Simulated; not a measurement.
**C4H6F2: a spread of methods and bases**

How do the results and run time of C4H6F2 respond when the settings are drawn wide?

Program: an electronic-structure code, Gaussian basis. Level of theory: the settings change from run to run. These are calculated values, not measurements.

## 1. The geometry

An earlier PBE0-D4 in a triple-zeta def2 set relaxation fixed the geometry.

SMILES `C/C(=C/F)CF`, 12 atoms, charge 0, spin multiplicity 1.

Atoms are counted from 1 here; the program's logs count them from 0.

Bond lengths: C1–C2 1.493 Å, C1–H7 1.095 Å, C1–H8 1.092 Å, C1–H9 1.091 Å, C2–C3 1.324 Å, C2–C5 1.491 Å, C3–F4 1.339 Å, C3–H10 1.084 Å, C5–F6 1.389 Å, C5–H11 1.096 Å, C5–H12 1.090 Å. Angles: C2–C1–H7 110.8°, C2–C1–H8 110.5°, C2–C1–H9 111.6°, H7–C1–H8 107.1°, H7–C1–H9 108.3°, H8–C1–H9 108.4°, C1–C2–C3 120.8°, C1–C2–C5 117.6°, C3–C2–C5 121.5°, C2–C3–F4 122.9°, C2–C3–H10 125.0°, F4–C3–H10 112.2°, C2–C5–F6 110.0°, C2–C5–H11 110.6°, C2–C5–H12 111.8°, F6–C5–H11 106.8°, F6–C5–H12 108.1°, H11–C5–H12 109.3°.

## 2. CAM-B3LYP/def2-mTZVP

Set apart from the defaults: charge +1, multiplicity 2, atoms shaken by 0.15 Å, D3(BJ) dispersion, the search for lower states set to full.

File in.yaml:

```yaml
crystal:
  periodic: [false, false, false]
  atoms:
    - {symbol: C, position_ang: [-0.256766, -1.624788, 0.725510]}
    - {symbol: C, position_ang: [0.223075, -0.015225, -0.196521]}
    - {symbol: C, position_ang: [1.267373, -0.277189, -1.021435]}
    - {symbol: F, position_ang: [1.537720, 0.768605, -1.933824]}
    - {symbol: C, position_ang: [-0.464414, 1.144718, 0.391091]}
    - {symbol: F, position_ang: [-0.278001, 1.667346, 1.470714]}
    - {symbol: H, position_ang: [-1.191882, -1.831954, 0.316879]}
    - {symbol: H, position_ang: [0.220577, -1.077186, 1.638726]}
    - {symbol: H, position_ang: [0.228948, -2.263052, 0.130307]}
    - {symbol: H, position_ang: [1.661346, -1.166276, -1.619172]}
    - {symbol: H, position_ang: [-1.852505, 1.102302, -0.014357]}
    - {symbol: H, position_ang: [-0.226423, 2.056784, -0.267982]}
basis:
  gaussian: {orbitals: def2-mTZVP}
total_charge: 1
magnetization: {spin_polarized: true, initial_magnetization: 1}
hamiltonian: {xc: {name: CAM-B3LYP}, dispersion: d3bj}
scf: {lower_state_search: full}
output: {forces: true}
```

On the command line:

```console
$ dft run in.yaml --threads 4 --pin off --events-out ev --progress --plain --max-ram 10444MiB
```

Log:

```text
Functional definition: CAM-B3LYP
  name "CAM-B3LYP"
  cite "Yanai, Tew & Handy, Chem. Phys. Lett. 393, 51 (2004) doi:10.1016/j.cplett.2004.06.011"
  cite "Iikura, Tsuneda, Yanai & Hirao, J. Chem. Phys. 115, 3540 (2001) doi:10.1063/1.1383587"
  cite "Becke, Phys. Rev. A 38, 3098 (1988) doi:10.1103/PhysRevA.38.3098"
  cite "Lee, Yang & Parr, Phys. Rev. B 37, 785 (1988) doi:10.1103/PhysRevB.37.785"
  cite "Vosko, Wilk & Nusair, Can. J. Phys. 58, 1200 (1980) doi:10.1139/p80-159"
  parameter alpha = 0.19
  parameter beta = 0.46
  parameter omega = 0.33/bohr
  parameter ac = 0.81
  # Exact exchange under (alpha + beta erf(omega r))/r, Becke's under what is left of 1/r.
  exchange = (1 - alpha - beta)*b88_x + beta*b88_x_sr(omega) + alpha*exact_x + beta*exact_x_lr(omega)
  correlation = (1 - ac)*vwn5_c + ac*lyp_c
1215 factors; integrals over basis functions are off by at most 1.0e-3 eV
322 factors; integrals over basis functions are off by at most 1.2e-5 eV
mean field evaluation 1: about -9654.2530 eV, gradient 4.8e1 eV
mean field evaluation 2: about -9654.4914 eV, gradient 4.8e1 eV
mean field evaluation 4: about -9662.6738 eV, gradient 9.2e0 eV
mean field evaluation 8: about -9662.9906 eV, gradient 1.1e0 eV
mean field evaluation 16: about -9663.0104 eV, gradient 7.4e-2 eV
mean field evaluation 32: about -9663.2177 eV, gradient 1.8e-5 eV
mean field evaluation 64: about -9663.1383 eV, gradient 2.2e-1 eV
mean field evaluation 96: about -9662.7297 eV, gradient 5.8e0 eV
mean field -9663.21768572 eV, -355.1166999862 hartree, gradient 4.7e-6 eV, S^2 0.761559; 5 other end points of the search recorded, 0 dependent functions left out
the calculation of the forces begins
reference -9663.21780857 eV, -355.1167045005 hartree; 24, 23 occupied and 108, 109 virtual orbitals, 1215 factors
Total energy: -9663.38748615 eV, -355.1229400367 hartree
Atom 0 at    -0.256766    -1.624788     0.725510 Å, force     1.118145     5.436348     0.029687 eV/Å
Atom 1 at     0.223075    -0.015225    -0.196521 Å, force     0.510541    -2.630886     2.310716 eV/Å
Atom 2 at     1.267373    -0.277189    -1.021435 Å, force    -0.051588     2.089489    -4.370382 eV/Å
Atom 3 at     1.537720     0.768605    -1.933824 Å, force    -0.478376    -1.599507     2.123473 eV/Å
Atom 4 at    -0.464414     1.144718     0.391091 Å, force    -5.134893     0.756095   -10.244443 eV/Å
Atom 5 at    -0.278001     1.667346     1.470714 Å, force     1.374537     1.317793     8.321208 eV/Å
Atom 6 at    -1.191882    -1.831954     0.316879 Å, force    -2.736742     0.469315     1.273869 eV/Å
Atom 7 at     0.220577    -1.077186     1.638726 Å, force    -1.559862    -1.835223    -1.114683 eV/Å
Atom 8 at     0.228948    -2.263052     0.130307 Å, force     3.365847    -2.654668    -1.192997 eV/Å
Atom 9 at     1.661346    -1.166276    -1.619172 Å, force    -0.373276     0.632844     2.139067 eV/Å
Atom 10 at    -1.852505     1.102302    -0.014357 Å, force     3.890527    -0.476412     1.712929 eV/Å
Atom 11 at    -0.226423     2.056784    -0.267982 Å, force     0.075141    -1.505187    -0.988444 eV/Å
Dipole moment:    -0.162568    -0.907092     0.005643 e Å
```

Wall time 10 s (4 threads of AMD EPYC 7B13, shared host); peak memory 0.53 GiB.

Largest force 11.484 eV/Å, ⟨S²⟩ 0.762.

## 3. HSE06/def2-SVPD

File in.yaml:

```yaml
crystal:
  periodic: [false, false, false]
  atoms:
    - {symbol: C, position_ang: [-0.268701, -1.258201, 0.602468]}
    - {symbol: C, position_ang: [0.123964, -0.030198, -0.150634]}
    - {symbol: C, position_ang: [0.992275, -0.094663, -1.147858]}
    - {symbol: F, position_ang: [1.376378, 0.980505, -1.848370]}
    - {symbol: C, position_ang: [-0.505051, 1.259454, 0.253317]}
    - {symbol: F, position_ang: [-0.288223, 1.490558, 1.605718]}
    - {symbol: H, position_ang: [-1.346154, -1.434692, 0.523376]}
    - {symbol: H, position_ang: [-0.037958, -1.145901, 1.664398]}
    - {symbol: H, position_ang: [0.250586, -2.141902, 0.228975]}
    - {symbol: H, position_ang: [1.466491, -1.003473, -1.500968]}
    - {symbol: H, position_ang: [-1.590655, 1.220634, 0.107818]}
    - {symbol: H, position_ang: [-0.095852, 2.102580, -0.304040]}
basis:
  gaussian: {orbitals: def2-SVPD}
hamiltonian: {xc: {name: HSE06}}
```

Same command.

Log:

```text
Functional definition: HSE06
  name "HSE06"
  cite "Heyd, Scuseria & Ernzerhof, J. Chem. Phys. 118, 8207 (2003) doi:10.1063/1.1564060"
  cite "Krukau, Vydrov, Izmaylov & Scuseria, J. Chem. Phys. 125, 224106 (2006) doi:10.1063/1.2404663"
  cite "Heyd & Scuseria, J. Chem. Phys. 120, 7274 (2004) doi:10.1063/1.1668634"
  cite "Ernzerhof & Perdew, J. Chem. Phys. 109, 3313 (1998) doi:10.1063/1.476928"
  cite "Perdew, Burke & Ernzerhof, Phys. Rev. Lett. 77, 3865 (1996) doi:10.1103/PhysRevLett.77.3865"
  parent pbe
  parameter a = 0.25
  parameter omega = 0.11/bohr
  # The whole range is PBE's own exchange, as in plane waves. The composition of these papers is wPBEh.
  exchange = pbe_x - a*pbe_x_sr(omega) + a*exact_x_sr(omega)
  correlation = pbe_c
1430 factors; their error is unknown
187 factors; integrals over basis functions are off by at most 3.4e-7 eV
mean field evaluation 1: about -9656.0023 eV, gradient 4.8e1 eV
mean field evaluation 2: about -9653.2659 eV, gradient 5.7e1 eV
mean field evaluation 4: about -9661.4496 eV, gradient 3.5e0 eV
mean field evaluation 8: about -9661.4653 eV, gradient 3.0e-1 eV
mean field evaluation 16: about -9661.4655 eV, gradient 8.0e-5 eV
mean field -9661.46550421 eV, -355.0523085031 hartree, gradient 8.0e-5 eV, S^2 0.000000; 0 other end points of the search recorded, 0 dependent functions left out
reference -9661.46555228 eV, -355.0523102698 hartree; 24, 24 occupied and 150, 150 virtual orbitals, 1430 factors
Total energy: -9661.46555228 eV, -355.0523102698 hartree
```

Wall time 1.6 s (4 threads of AMD EPYC 7B13, shared host); peak memory 0.35 GiB.

## 4. RPBE/def2-SVPD

This run has atoms shaken by 0.08 Å, high accuracy.

File in.yaml:

```yaml
crystal:
  periodic: [false, false, false]
  atoms:
    - {symbol: C, position_ang: [-0.230690, -1.261919, 0.548401]}
    - {symbol: C, position_ang: [0.238678, -0.127267, -0.156314]}
    - {symbol: C, position_ang: [1.176510, -0.210243, -1.188532]}
    - {symbol: F, position_ang: [1.307706, 0.912736, -1.807159]}
    - {symbol: C, position_ang: [-0.438398, 1.200084, 0.210728]}
    - {symbol: F, position_ang: [-0.389219, 1.543036, 1.646942]}
    - {symbol: H, position_ang: [-1.333393, -1.509460, 0.581316]}
    - {symbol: H, position_ang: [-0.086554, -1.101223, 1.577212]}
    - {symbol: H, position_ang: [0.236370, -2.194596, 0.216558]}
    - {symbol: H, position_ang: [1.442660, -0.884407, -1.632415]}
    - {symbol: H, position_ang: [-1.692416, 1.243913, 0.090012]}
    - {symbol: H, position_ang: [-0.118777, 2.269709, -0.213004]}
basis:
  gaussian: {orbitals: def2-SVPD}
hamiltonian: {xc: {name: RPBE}}
accuracy: high
output: {forces: true}
```

The command is unchanged.

Log:

```text
Functional definition: RPBE
  name "RPBE"
  cite "Hammer, Hansen & Nørskov, Phys. Rev. B 59, 7413 (1999) doi:10.1103/PhysRevB.59.7413"
  cite "Perdew, Burke & Ernzerhof, Phys. Rev. Lett. 77, 3865 (1996) doi:10.1103/PhysRevLett.77.3865"
  parameter kappa = 0.804
  parameter beta = 0.06672455060314922
  exchange = rpbe_x(kappa = kappa, mu = beta*pi^2/3)
  correlation = pbe_c(beta = beta)
3553 factors; integrals over basis functions are off by at most 3.3e-9 eV
mean field evaluation 1: about -9660.6534 eV, gradient 5.8e1 eV
mean field evaluation 2: about -9649.8566 eV, gradient 8.5e1 eV
mean field evaluation 4: about -9668.4916 eV, gradient 1.0e1 eV
mean field evaluation 8: about -9668.7647 eV, gradient 2.2e-1 eV
mean field evaluation 16: about -9668.7648 eV, gradient 8.1e-5 eV
mean field -9668.76482668 eV, -355.3205536563 hartree, gradient 4.3e-8 eV, S^2 0.000000; 0 other end points of the search recorded, 0 dependent functions left out
the calculation of the forces begins
reference -9668.76483137 eV, -355.3205538287 hartree; 24, 24 occupied and 150, 150 virtual orbitals, 3553 factors
Total energy: -9668.76483137 eV, -355.3205538287 hartree
Atom 0 at    -0.230690    -1.261919     0.548401 Å, force    -1.723304    -2.922189     0.433095 eV/Å
Atom 1 at     0.238678    -0.127267    -0.156314 Å, force     0.928628     2.103148    -2.195860 eV/Å
Atom 2 at     1.176510    -0.210243    -1.188532 Å, force    -9.124172    13.134070    11.830239 eV/Å
Atom 3 at     1.307706     0.912736    -1.807159 Å, force     1.734314     3.222662    -2.525835 eV/Å
Atom 4 at    -0.438398     1.200084     0.210728 Å, force    -2.613871     3.122212     0.233076 eV/Å
Atom 5 at    -0.389219     1.543036     1.646942 Å, force     0.455143    -0.907391    -0.477830 eV/Å
Atom 6 at    -1.333393    -1.509460     0.581316 Å, force     0.246689     0.613360    -0.714157 eV/Å
Atom 7 at    -0.086554    -1.101223     1.577212 Å, force     0.730631    -0.086462     2.291123 eV/Å
Atom 8 at     0.236370    -2.194596     0.216558 Å, force     0.380766    -0.319506     0.117980 eV/Å
Atom 9 at     1.442660    -0.884407    -1.632415 Å, force     6.085417   -14.709099    -8.816488 eV/Å
Atom 10 at    -1.692416     1.243913     0.090012 Å, force     2.944986    -0.751195    -0.240948 eV/Å
Atom 11 at    -0.118777     2.269709    -0.213004 Å, force    -0.045228    -2.499609     0.065604 eV/Å
Dipole moment:    -0.045357    -0.395731    -0.312597 e Å
```

Run time: 7 s. Hardware: 4 threads of AMD EPYC 7B13, shared host; peak memory 0.84 GiB.

Largest force 19.892 eV/Å, dipole 2.43 D.

## 5. MP2/cc-pVTZ-DK

Set apart from the defaults: coordinates scaled by 1.25, a grid of angular degree 23.

File in.yaml:

```yaml
crystal:
  periodic: [false, false, false]
  atoms:
    - {symbol: C, position_ang: [-0.335876, -1.572752, 0.753086]}
    - {symbol: C, position_ang: [0.154955, -0.037748, -0.188292]}
    - {symbol: C, position_ang: [1.240344, -0.118328, -1.434822]}
    - {symbol: F, position_ang: [1.720473, 1.225632, -2.310463]}
    - {symbol: C, position_ang: [-0.631314, 1.574317, 0.316646]}
    - {symbol: F, position_ang: [-0.360279, 1.863197, 2.007147]}
    - {symbol: H, position_ang: [-1.682692, -1.793365, 0.654220]}
    - {symbol: H, position_ang: [-0.047448, -1.432376, 2.080498]}
    - {symbol: H, position_ang: [0.313233, -2.677377, 0.286219]}
    - {symbol: H, position_ang: [1.833113, -1.254341, -1.876210]}
    - {symbol: H, position_ang: [-1.988319, 1.525793, 0.134772]}
    - {symbol: H, position_ang: [-0.119815, 2.628226, -0.380051]}
basis:
  gaussian: {orbitals: cc-pVTZ-DK, final_grid: {core_spheres: 8, valence_spheres: 7, degree: 23}}
hamiltonian: {xc: {name: HF}}
correlation: {method: mp2}
output: {forces: true}
```

The command is unchanged.

Log:

```text
Functional definition: HF
  name "HF"
  cite "Fock, Z. Phys. 61, 126 (1930) doi:10.1007/BF01340294"
  parent pbe
  exchange = exact_x
  correlation = 0
1550 factors; integrals over basis functions are off by at most 1.1e-3 eV
mean field evaluation 1: about -9617.5019 eV, gradient 4.4e1 eV
mean field evaluation 2: about -9617.6852 eV, gradient 4.5e1 eV
mean field evaluation 4: about -9622.9310 eV, gradient 4.9e0 eV
mean field evaluation 8: about -9623.1101 eV, gradient 7.7e-1 eV
mean field evaluation 16: about -9623.1141 eV, gradient 2.2e-6 eV
mean field -9623.11409526 eV, -353.6429202199 hartree, gradient 2.2e-6 eV, S^2 0.000000; 0 other end points of the search recorded, 0 dependent functions left out; unrestricted orbitals would lower it
6 core orbitals not correlated: weight in the atoms' cores, before any rotation towards them, 1.000 or more for the frozen orbitals, at most 0.000 for the correlated occupied ones
reference -9623.11409526 eV, -353.6429202199 hartree; 18, 18 occupied and 240, 240 virtual orbitals, 1550 factors
second order -33.95856384 eV of doubles, -0.00000000 eV of singles
the calculation of the forces begins
Total energy: -9657.07265910 eV, -354.8908744230 hartree
Relativity: scalar
Atom 0 at    -0.335876    -1.572752     0.753086 Å, force    -0.191604    -0.644861     0.450714 eV/Å
Atom 1 at     0.154955    -0.037748    -0.188292 Å, force     1.678199     0.268870    -1.830416 eV/Å
Atom 2 at     1.240344    -0.118328    -1.434822 Å, force    -1.426784     0.304244     1.596647 eV/Å
Atom 3 at     1.720473     1.225632    -2.310463 Å, force    -1.726023    -4.371878     3.037626 eV/Å
Atom 4 at    -0.631314     1.574317     0.316646 Å, force    -0.269498     0.374781    -0.145866 eV/Å
Atom 5 at    -0.360279     1.863197     2.007147 Å, force    -0.777524    -0.992247    -5.091518 eV/Å
Atom 6 at    -1.682692    -1.793365     0.654220 Å, force     4.607132     0.931474     0.167394 eV/Å
Atom 7 at    -0.047448    -1.432376     2.080498 Å, force    -0.879658    -0.236187    -4.644679 eV/Å
Atom 8 at     0.313233    -2.677377     0.286219 Å, force    -2.135784     3.887546     1.452960 eV/Å
Atom 9 at     1.833113    -1.254341    -1.876210 Å, force    -2.068442     4.163174     1.462307 eV/Å
Atom 10 at    -1.988319     1.525793     0.134772 Å, force     4.713550     0.028271     0.937124 eV/Å
Atom 11 at    -0.119815     2.628226    -0.380051 Å, force    -1.523565    -3.713185     2.607709 eV/Å
Dipole moment:    -0.271024    -0.610298    -0.206218 e Å
```

It took 10 s on 4 threads of AMD EPYC 7B13, shared host; peak memory 0.78 GiB.

Largest force 5.596 eV/Å, dipole 3.36 D.

## 6. B97/6-31G

This run has unrestricted orbitals.

File in.yaml:

```yaml
crystal:
  periodic: [false, false, false]
  atoms:
    - {symbol: C, position_ang: [-0.268701, -1.258201, 0.602468]}
    - {symbol: C, position_ang: [0.123964, -0.030198, -0.150634]}
    - {symbol: C, position_ang: [0.992275, -0.094663, -1.147858]}
    - {symbol: F, position_ang: [1.376378, 0.980505, -1.848370]}
    - {symbol: C, position_ang: [-0.505051, 1.259454, 0.253317]}
    - {symbol: F, position_ang: [-0.288223, 1.490558, 1.605718]}
    - {symbol: H, position_ang: [-1.346154, -1.434692, 0.523376]}
    - {symbol: H, position_ang: [-0.037958, -1.145901, 1.664398]}
    - {symbol: H, position_ang: [0.250586, -2.141902, 0.228975]}
    - {symbol: H, position_ang: [1.466491, -1.003473, -1.500968]}
    - {symbol: H, position_ang: [-1.590655, 1.220634, 0.107818]}
    - {symbol: H, position_ang: [-0.095852, 2.102580, -0.304040]}
basis:
  gaussian: {orbitals: 6-31G}
magnetization: {spin_polarized: true, initial_magnetization: 0}
hamiltonian: {xc: {name: B97}}
output: {forces: true}
```

Launched as before.

Log:

```text
Functional definition: B97
  name "B97"
  cite "Becke, J. Chem. Phys. 107, 8554 (1997) doi:10.1063/1.475007"
  parameter cx = 0.1943
  parameter cx0 = 0.8094
  parameter cx1 = 0.5073
  parameter cx2 = 0.7481
  parameter css0 = 0.1737
  parameter css1 = 2.3487
  parameter css2 = -2.4868
  parameter cos0 = 0.9454
  parameter cos1 = 0.7471
  parameter cos2 = -4.5961
  exchange = spin_sum(e_x_unif_s*poly(b97_u_x, cx0, cx1, cx2)) + cx*exact_x
  correlation = spin_sum(e_c_pw_same_spin*poly(b97_u_same, css0, css1, css2))
      + integral(e_c_pw_opposite_spin*poly(b97_u_opposite, cos0, cos1, cos2))
850 factors; integrals over basis functions are off by at most 2.1e-4 eV
mean field evaluation 1: about -9668.8581 eV, gradient 3.0e1 eV
mean field evaluation 2: about -9667.2785 eV, gradient 3.4e1 eV
mean field evaluation 4: about -9672.9801 eV, gradient 1.5e0 eV
mean field evaluation 8: about -9673.2056 eV, gradient 8.2e-2 eV
mean field evaluation 16: about -9673.2056 eV, gradient 7.5e-5 eV
mean field -9673.20564480 eV, -355.4837507122 hartree, gradient 7.5e-5 eV, S^2 0.000000; 0 other end points of the search recorded, 0 dependent functions left out
the calculation of the forces begins
reference -9673.20565942 eV, -355.4837512493 hartree; 24, 24 occupied and 42, 42 virtual orbitals, 850 factors
Total energy: -9673.20565942 eV, -355.4837512493 hartree
Atom 0 at    -0.268701    -1.258201     0.602468 Å, force    -0.097867    -0.252610     0.194464 eV/Å
Atom 1 at     0.123964    -0.030198    -0.150634 Å, force    -0.286537    -0.007628     0.198580 eV/Å
Atom 2 at     0.992275    -0.094663    -1.147858 Å, force     0.019457    -1.818780     0.398974 eV/Å
Atom 3 at     1.376378     0.980505    -1.848370 Å, force     0.676792     1.883333    -1.249268 eV/Å
Atom 4 at    -0.505051     1.259454     0.253317 Å, force    -0.416540     0.064391    -1.494503 eV/Å
Atom 5 at    -0.288223     1.490558     1.605718 Å, force     0.287710     0.341093     2.051041 eV/Å
Atom 6 at    -1.346154    -1.434692     0.523376 Å, force    -0.187076    -0.066151     0.004314 eV/Å
Atom 7 at    -0.037958    -1.145901     1.664398 Å, force     0.032025     0.018782     0.177909 eV/Å
Atom 8 at     0.250586    -2.141902     0.228975 Å, force     0.062136    -0.173185    -0.028266 eV/Å
Atom 9 at     1.466491    -1.003473    -1.500968 Å, force     0.025680    -0.069594     0.003614 eV/Å
Atom 10 at    -1.590655     1.220634     0.107818 Å, force    -0.132485     0.009834    -0.104610 eV/Å
Atom 11 at    -0.095852     2.102580    -0.304040 Å, force     0.016704     0.070514    -0.152249 eV/Å
Dipole moment:    -0.165783    -0.378772    -0.186688 e Å
```

Run time: 3.3 s. Hardware: 4 threads of AMD EPYC 7B13, shared host; peak memory 0.31 GiB.

Largest force 2.359 eV/Å, dipole 2.18 D, ⟨S²⟩ 0.000.

## 7. wB97X/def2-SVP

This run has density fitting with def2-universal-jkfit, a grid of angular degree 47.

in.yaml, as its differences from that of step 6:

```diff
@@ -16,5 +16,3 @@
 basis:
-  gaussian: {orbitals: 6-31G}
-magnetization: {spin_polarized: true, initial_magnetization: 0}
-hamiltonian: {xc: {name: B97}}
-output: {forces: true}
+  gaussian: {orbitals: def2-SVP, fitting: {mean_field: def2-universal-jkfit}, final_grid: {core_spheres: 20, valence_spheres: 16, degree: 47}}
+hamiltonian: {xc: {name: wB97X}}
```

The command is unchanged.

Log:

```text
Functional definition: wB97X
  name "wB97X"
  cite "Chai & Head-Gordon, J. Chem. Phys. 128, 084106 (2008) doi:10.1063/1.2834918"
  cite "Becke, J. Chem. Phys. 107, 8554 (1997) doi:10.1063/1.475007"
  parameter omega = 0.3/bohr
  parameter cx = 0.157706
  parameter cx1 = 0.726479
  parameter cx2 = 1.04760
  parameter cx3 = -5.70635
  parameter cx4 = 13.2794
  parameter css1 = -4.33879
  parameter css2 = 18.2308
  parameter css3 = -31.7430
  parameter css4 = 17.2901
  parameter cos1 = 2.37031
  parameter cos2 = -11.3995
  parameter cos3 = 6.58405
  parameter cos4 = -3.78132
  # The coefficients of nought are those of the uniform gas.
  exchange = spin_sum(e_x_unif_sr(omega)*poly(b97_u_x, 1 - cx, cx1, cx2, cx3, cx4)) + cx*exact_x_sr(omega)
      + exact_x_lr(omega)
  correlation = spin_sum(e_c_pw_same_spin*poly(b97_u_same, 1, css1, css2, css3, css4))
      + integral(e_c_pw_opposite_spin*poly(b97_u_opposite, 1, cos1, cos2, cos3, cos4))
562 factors; integrals over basis functions are off by at most 2.4e-1 eV
562 factors; integrals over basis functions are off by at most 3.1e-7 eV
mean field evaluation 1: about -9666.6013 eV, gradient 3.5e1 eV
mean field evaluation 2: about -9667.8887 eV, gradient 2.7e1 eV
mean field evaluation 4: about -9669.1686 eV, gradient 1.3e0 eV
mean field evaluation 8: about -9669.1760 eV, gradient 4.9e-2 eV
mean field -9669.17599527 eV, -355.3356638232 hartree, gradient 6.3e-5 eV, S^2 0.000000; 0 other end points of the search recorded, 0 dependent functions left out
reference -9669.17596996 eV, -355.3356628930 hartree; 24, 24 occupied and 90, 90 virtual orbitals, 562 factors
Total energy: -9669.17596996 eV, -355.3356628930 hartree
```

Wall time 1.6 s (4 threads of AMD EPYC 7B13, shared host); peak memory 0.27 GiB.

(Part 1 of 2 ends here.)
